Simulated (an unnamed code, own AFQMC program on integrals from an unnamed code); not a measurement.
# NH (singlet): AFQMC on the coupled-cluster ladder at distance N1–H2 = 1.038 Å, cc-pVDZ

Aim: compute NH (singlet) with auxiliary-field quantum Monte Carlo on the same integrals as coupled cluster, and set the energies side by side.

The runs use the unnamed code, Gaussian basis, and an in-house AFQMC program on its integrals; all values are calculated; cc-pVDZ, frozen cores.

Plan: Full CI; PBE (unrestricted); r2SCAN (unrestricted); PBE0 (unrestricted); B3LYP (unrestricted); CCSD(T) on RHF; wB97M-V (unrestricted); B2PLYP (unrestricted); Full CI in the symmetry of the determinant; Full CI; CCSDT(Q) on RHF; CCSDTQ on RHF; Phaseless AFQMC, CISD trial on RHF; Phaseless AFQMC, single-determinant trial on RHF; Free-projection AFQMC, CISD trial on RHF; Free-projection AFQMC, CISD trial on RHF; UHF; CCSD(T) on UHF; Full CI; Full CI (triplet); CCSDT(Q) on UHF; CCSDTQ on UHF; Phaseless AFQMC, CISD trial on UHF; Phaseless AFQMC, single-determinant trial on UHF; Free-projection AFQMC, CISD trial on UHF; Free-projection AFQMC, CISD trial on UHF.

6 further runs of the same task are left out: 1 for a known fault of the program, 5 that didn't finish.

## (1) What is computed

The geometry derives from a PBE0/def2-TZVP stationary point (not a proven minimum). One bond is set to the value named and the two fragments are kept rigid.

2 atoms, charge 0, spin multiplicity 1.

Atoms are counted from 1 here; the program's logs count them from 0.

Bond lengths: N1–H2 1.039 Å.

Coordinates:

```mol
HN
  3D, bonds by distance, orders not assigned

  2  1  0  0  0  0  0  0  0  0999 V2000
    0.0000    0.0000    0.0000 N   0  0
    0.0000    0.0000    1.0385 H   0  0
  1  2  8  0
M  END
```

## (2) Full CI

in.yaml

```yaml
crystal:
  periodic: [false, false, false]
  atoms:
    - {symbol: N, position_ang: [0.000000, 0.000000, 0.000000]}
    - {symbol: H, position_ang: [0.000000, 0.000000, 1.038535]}
basis:
  gaussian: {orbitals: cc-pVDZ}
correlation: {method: fci, electrons: outside_noble_gas}
```

Launch:

```sh
$ dft run in.yaml --threads 1 --pin off --events-out ev --progress --plain --max-ram 24576MiB --backend cuda --devices 0, --max-vram 18GiB
```

What it wrote (excerpt; [...] marks lines left out):

```text
Functional definition: HF
  name "HF"
  cite "Fock, Z. Phys. 61, 126 (1930) doi:10.1007/BF01340294"
  parent pbe
[...]
308 factors; integrals over basis functions are off by at most 2.4e-7 eV
[...]
mean field -1492.75290299 eV, -54.8576573605 hartree, gradient 1.4e-6 eV, S^2 0.000000; 2 other end points of the search recorded, 0 dependent functions left out; unrestricted orbitals would lower it
[...]
unrestricted determinant -1494.81357799 eV, -54.9333857701 hartree, S^2 1.0071
1 core orbitals not correlated: weight in the atoms' cores, before any rotation towards them, 1.000 or more for the frozen orbitals, at most 0.000 for the correlated occupied ones
reference -1492.75290299 eV, -54.8576573605 hartree; 3, 3 occupied and 15, 15 virtual orbitals, 308 factors
state -1497.29457122 eV, -55.0245605895 hartree
Total energy: -1497.29457122 eV, -55.0245605895 hartree
```

Wall time 8.5 s (1 × NVIDIA H100 80GB HBM3 with 1 thread of AMD EPYC 7R13 (Zen 3), shared host); peak host memory 1.5 GiB.

From the report: 166,400 determinants, symmetry A2.

## (3) PBE (unrestricted)

Edit in.yaml of step 2 so:

```diff
@@ -7,2 +7,4 @@
   gaussian: {orbitals: cc-pVDZ}
-correlation: {method: fci, electrons: outside_noble_gas}
+magnetization: {spin_polarized: true, initial_magnetization: 0}
+hamiltonian: {xc: {name: PBE}}
+output: {orbitals: {seedname: orbitals}}
```

Launch:

```sh
$ dft run in.yaml --threads 1 --pin off --events-out ev --progress --plain --max-ram 8192MiB --backend cpu
```

What it wrote (excerpt; [...] marks lines left out):

```text
Functional definition: PBE
  name "PBE"
  cite "Perdew, Burke & Ernzerhof, Phys. Rev. Lett. 77, 3865 (1996) doi:10.1103/PhysRevLett.77.3865"
  parent pbe
[...]
182 factors; integrals over basis functions are off by at most 5.9e-4 eV
[...]
mean field -1500.08912347 eV, -55.1272584906 hartree, gradient 7.9e-6 eV, S^2 1.002499; 5 other end points of the search recorded, 0 dependent functions left out
reference -1500.08913675 eV, -55.1272589788 hartree; 4, 4 occupied and 15, 15 virtual orbitals, 182 factors
Total energy: -1500.08913675 eV, -55.1272589788 hartree
```

Run time: 0.51 s. Hardware: 1 thread of AMD EPYC 7R13 (Zen 3), shared host; peak memory 1.5 GiB.

From the report: ⟨S²⟩ of the determinant 1.002 (pure singlet: 0.00). The determinant is far from a pure spin state, so its energy mixes those of several spin states (harmless only where they are near-degenerate, as at dissociation).

## (4) r2SCAN (unrestricted)

Edit in.yaml of step 3 so:

```diff
@@ -8,3 +8,2 @@
 magnetization: {spin_polarized: true, initial_magnetization: 0}
-hamiltonian: {xc: {name: PBE}}
-output: {orbitals: {seedname: orbitals}}
+hamiltonian: {xc: {name: r2SCAN}}
```

The command is unchanged.

What it wrote (excerpt; [...] marks lines left out):

```text
Functional definition: r2SCAN
  name "r2SCAN"
  cite "Furness, Kaplan, Ning, Perdew & Sun, J. Phys. Chem. Lett. 11, 8208 (2020) doi:10.1021/acs.jpclett.0c02405"
  cite "Furness, Kaplan, Ning, Perdew & Sun, J. Phys. Chem. Lett. 11, 9248 (2020) doi:10.1021/acs.jpclett.0c03077"
  parent r2scan
[...]
182 factors; integrals over basis functions are off by at most 5.9e-4 eV
[...]
mean field -1501.36096799 eV, -55.1739979145 hartree, gradient 8.4e-6 eV, S^2 1.004664; 4 other end points of the search recorded, 0 dependent functions left out
reference -1501.36097183 eV, -55.1739980557 hartree; 4, 4 occupied and 15, 15 virtual orbitals, 182 factors
Total energy: -1501.36097183 eV, -55.1739980557 hartree
```

It took 1.1 s on 1 thread of AMD EPYC 7R13 (Zen 3), shared host; peak memory 1.5 GiB.

From the report: ⟨S²⟩ of the determinant 1.005 (pure singlet: 0.00). The determinant is far from a pure spin state, so its energy mixes those of several spin states (harmless only where they are near-degenerate, as at dissociation).

## (5) PBE0 (unrestricted)

Edit in.yaml of step 4 so:

```diff
@@ -8,2 +8,3 @@
 magnetization: {spin_polarized: true, initial_magnetization: 0}
-hamiltonian: {xc: {name: r2SCAN}}
+hamiltonian: {xc: {name: PBE0}}
+output: {orbitals: {seedname: orbitals}}
```

Same command.

What it wrote (excerpt; [...] marks lines left out):

```text
Functional definition: PBE0
  name "PBE0"
  cite "Adamo & Barone, J. Chem. Phys. 110, 6158 (1999) doi:10.1063/1.478522"
  cite "Perdew, Burke & Ernzerhof, Phys. Rev. Lett. 77, 3865 (1996) doi:10.1103/PhysRevLett.77.3865"
  parent pbe
[...]
182 factors; integrals over basis functions are off by at most 5.9e-4 eV
[...]
mean field -1500.34398609 eV, -55.1366245193 hartree, gradient 8.1e-5 eV, S^2 1.003291; 4 other end points of the search recorded, 0 dependent functions left out
reference -1500.34399556 eV, -55.1366248670 hartree; 4, 4 occupied and 15, 15 virtual orbitals, 182 factors
Total energy: -1500.34399556 eV, -55.1366248670 hartree
```

Run time: 0.33 s. Hardware: 1 thread of AMD EPYC 7R13 (Zen 3), shared host; peak memory 1.5 GiB.

From the report: ⟨S²⟩ of the determinant 1.003 (pure singlet: 0.00). The determinant is far from a pure spin state, so its energy mixes those of several spin states (harmless only where they are near-degenerate, as at dissociation).

## (6) B3LYP (unrestricted)

Edit in.yaml of step 5 so:

```diff
@@ -8,3 +8,2 @@
 magnetization: {spin_polarized: true, initial_magnetization: 0}
-hamiltonian: {xc: {name: PBE0}}
-output: {orbitals: {seedname: orbitals}}
+hamiltonian: {xc: {name: B3LYP}}
```

Same command.

What it wrote (excerpt; [...] marks lines left out):

```text
Functional definition: B3LYP
  name "B3LYP"
  cite "Stephens, Devlin, Chabalowski & Frisch, J. Phys. Chem. 98, 11623 (1994) doi:10.1021/j100096a001"
  cite "Becke, Phys. Rev. A 38, 3098 (1988) doi:10.1103/PhysRevA.38.3098"
  cite "Lee, Yang & Parr, Phys. Rev. B 37, 785 (1988) doi:10.1103/PhysRevB.37.785"
  cite "Vosko, Wilk & Nusair, Can. J. Phys. 58, 1200 (1980) doi:10.1139/p80-159"
[...]
182 factors; integrals over basis functions are off by at most 5.9e-4 eV
[...]
mean field -1502.10827216 eV, -55.2014608364 hartree, gradient 1.3e-5 eV, S^2 1.002627; 3 other end points of the search recorded, 0 dependent functions left out
reference -1502.10837604 eV, -55.2014646540 hartree; 4, 4 occupied and 15, 15 virtual orbitals, 182 factors
Total energy: -1502.10837604 eV, -55.2014646540 hartree
```

It took 0.33 s on 1 thread of AMD EPYC 7R13 (Zen 3), shared host; peak memory 1.5 GiB.

From the report: ⟨S²⟩ of the determinant 1.003 (pure singlet: 0.00). The determinant is far from a pure spin state, so its energy mixes those of several spin states (harmless only where they are near-degenerate, as at dissociation).

## (7) CCSD(T) on RHF

Edit in.yaml of step 6 so:

```diff
@@ -7,3 +7,3 @@
   gaussian: {orbitals: cc-pVDZ}
-magnetization: {spin_polarized: true, initial_magnetization: 0}
-hamiltonian: {xc: {name: B3LYP}}
+magnetization: {spin_polarized: false}
+correlation: {method: ccsd_t, electrons: outside_noble_gas, hamiltonian_folder: ham}
```

Launch:

```sh
$ dft run in.yaml --threads 1 --pin off --events-out ev --progress --plain --max-ram 24576MiB --backend cuda --devices 0, --max-vram 18GiB
```

What it wrote (excerpt; [...] marks lines left out):

```text
Functional definition: HF
  name "HF"
  cite "Fock, Z. Phys. 61, 126 (1930) doi:10.1007/BF01340294"
  parent pbe
[...]
182 factors; integrals over basis functions are off by at most 5.9e-4 eV
[...]
mean field -1492.75289971 eV, -54.8576572403 hartree, gradient 1.4e-6 eV, S^2 0.000000; 2 other end points of the search recorded, 0 dependent functions left out; unrestricted orbitals would lower it
[...]
reference -1492.75289971 eV, -54.8576572403 hartree; 3, 3 occupied and 15, 15 virtual orbitals, 182 factors
second order -3.26316425 eV of doubles, -0.00000000 eV of singles
cycle   1  -3.74941727 eV  change   -4.9e-1 eV  update   4.9e-2
[...]
cycle  12  -4.12981237 eV  change   -4.6e-7 eV  update   1.8e-6
perturbative correction -0.18600462 eV, -0.0068355439 hartree
Total energy: -1497.06871671 eV, -55.0162605894 hartree
```

Wall time 2.5 s (1 × NVIDIA H100 80GB HBM3 with 1 thread of AMD EPYC 7R13 (Zen 3), shared host); peak host memory 1.5 GiB.

From the report: correlation -4.3158 eV; T1 0.006; largest double amplitude 0.36.

This run also writes the integrals to the folder ham.

## (8) wB97M-V (unrestricted)

in.yaml

```yaml
crystal:
  periodic: [false, false, false]
  atoms:
    - {symbol: N, position_ang: [0.000000, 0.000000, 0.000000]}
    - {symbol: H, position_ang: [0.000000, 0.000000, 1.038535]}
basis:
  gaussian: {orbitals: cc-pVDZ}
magnetization: {spin_polarized: true, initial_magnetization: 0}
hamiltonian: {xc: {name: wB97M-V}}
output: {orbitals: {seedname: orbitals}}
```

Launch:

```sh
$ dft run in.yaml --threads 1 --pin off --events-out ev --progress --plain --max-ram 8192MiB --backend cpu
```

What it wrote (excerpt; [...] marks lines left out):

```text
Functional definition: wB97M-V
  name "wB97M-V"
  cite "Mardirossian & Head-Gordon, J. Chem. Phys. 144, 214110 (2016) doi:10.1063/1.4952647"
  cite "Becke, J. Chem. Phys. 107, 8554 (1997) doi:10.1063/1.475007"
  cite "Vydrov & Van Voorhis, J. Chem. Phys. 133, 244103 (2010) doi:10.1063/1.3521275"
  # Of w^i u^j: cxij and so on, Table III.
[...]
  gx(w, u) = 1 - cx + cx01*u + cx10*w
[...]
182 factors; integrals over basis functions are off by at most 5.9e-4 eV
50 factors; integrals over basis functions are off by at most 1.8e-5 eV
[...]
mean field -1501.22025875 eV, -55.1688269453 hartree, gradient 2.0e-5 eV, S^2 1.001555; 3 other end points of the search recorded, 0 dependent functions left out
reference -1501.22027422 eV, -55.1688275140 hartree; 4, 4 occupied and 15, 15 virtual orbitals, 182 factors
Total energy: -1501.22027422 eV, -55.1688275140 hartree
```

It took 0.88 s on 1 thread of AMD EPYC 7R13 (Zen 3), shared host; peak memory 1.5 GiB.

From the report: ⟨S²⟩ of the determinant 1.002 (pure singlet: 0.00). The determinant is far from a pure spin state, so its energy mixes those of several spin states (harmless only where they are near-degenerate, as at dissociation).

## (9) B2PLYP (unrestricted)

Edit in.yaml of step 8 so:

```diff
@@ -8,3 +8,3 @@
 magnetization: {spin_polarized: true, initial_magnetization: 0}
-hamiltonian: {xc: {name: wB97M-V}}
-output: {orbitals: {seedname: orbitals}}
+hamiltonian: {xc: {name: B2PLYP}}
+correlation: {electrons: outside_noble_gas}
```

The command is unchanged.

What it wrote (excerpt; [...] marks lines left out):

```text
Functional definition: B2PLYP
  name "B2PLYP"
  cite "Grimme, J. Chem. Phys. 124, 034108 (2006) doi:10.1063/1.2148954"
  cite "Becke, Phys. Rev. A 38, 3098 (1988) doi:10.1103/PhysRevA.38.3098"
  cite "Lee, Yang & Parr, Phys. Rev. B 37, 785 (1988) doi:10.1103/PhysRevB.37.785"
[...]
182 factors; integrals over basis functions are off by at most 5.9e-4 eV
[...]
mean field -1499.71107847 eV, -55.1133655930 hartree, gradient 1.2e-6 eV, S^2 1.004179; 5 other end points of the search recorded, 0 dependent functions left out
1 core orbitals not correlated: weight in the atoms' cores, before any rotation towards them, 1.000 or more for the frozen orbitals, at most 0.000 for the correlated occupied ones
reference -1499.71114314 eV, -55.1133679697 hartree; 3, 3 occupied and 15, 15 virtual orbitals, 182 factors
second order -3.40842275 eV of doubles, -0.00000000 eV of singles
Total energy: -1500.63141728 eV, -55.1471874206 hartree
```

Wall time 0.45 s (1 thread of AMD EPYC 7R13 (Zen 3), shared host); peak memory 1.5 GiB.

From the report: ⟨S²⟩ of the determinant 1.004 (pure singlet: 0.00). The determinant is far from a pure spin state, so its energy mixes those of several spin states (harmless only where they are near-degenerate, as at dissociation).

## (10) Full CI in the symmetry of the determinant

in.yaml

```yaml
crystal:
  periodic: [false, false, false]
  atoms:
    - {symbol: N, position_ang: [0.000000, 0.000000, 0.000000]}
    - {symbol: H, position_ang: [0.000000, 0.000000, 1.038535]}
basis:
  gaussian: {orbitals: cc-pVDZ, occupation: {up: {"A1": 3, "B1": 1}, down: {"A1": 3, "B1": 1}}}
correlation: {method: fci, electrons: outside_noble_gas}
```

Launch:

```sh
$ dft run in.yaml --threads 1 --pin off --events-out ev --progress --plain --max-ram 24576MiB --backend cuda --devices 0, --max-vram 18GiB
```

What it wrote (excerpt; [...] marks lines left out):

```text
Functional definition: HF
  name "HF"
  cite "Fock, Z. Phys. 61, 126 (1930) doi:10.1007/BF01340294"
  parent pbe
[...]
308 factors; integrals over basis functions are off by at most 2.4e-7 eV
[...]
mean field -1492.75290299 eV, -54.8576573605 hartree, gradient 2.1e-6 eV, S^2 0.000000; 0 other end points of the search recorded, 0 dependent functions left out; unrestricted orbitals would lower it
[...]
unrestricted determinant -1494.81357799 eV, -54.9333857700 hartree, S^2 1.0071
1 core orbitals not correlated: weight in the atoms' cores, before any rotation towards them, 1.000 or more for the frozen orbitals, at most 0.000 for the correlated occupied ones
reference -1492.75290299 eV, -54.8576573605 hartree; 3, 3 occupied and 15, 15 virtual orbitals, 308 factors
state -1497.29457066 eV, -55.0245605692 hartree
Total energy: -1497.29457066 eV, -55.0245605692 hartree
```

Wall time 4.1 s (1 × NVIDIA H100 80GB HBM3 with 1 thread of AMD EPYC 7R13 (Zen 3), shared host); peak host memory 1.5 GiB.

From the report: 166,656 determinants, symmetry A1.

## (11) Full CI

in.yaml

```yaml
hamiltonian:
  integrals:
    folder: ../ham
correlation: {method: fci}
```

Launched as before.

What it wrote:

```text
Functional definition: HF
  name "HF"
  cite "Fock, Z. Phys. 61, 126 (1930) doi:10.1007/BF01340294"
  parent pbe
  exchange = exact_x
  correlation = 0
reference -1492.75289971 eV, -54.8576572403 hartree; 3, 3 occupied and 15, 15 virtual orbitals, 182 factors
state -1497.29457021 eV, -55.0245605526 hartree
Total energy: -1497.29457021 eV, -55.0245605526 hartree
```

Run time: 7 s. Hardware: 1 × NVIDIA H100 80GB HBM3 with 1 thread of AMD EPYC 7R13 (Zen 3), shared host; peak host memory 1.5 GiB.

From the report: 166,400 determinants.

[end of part 1 of 3]
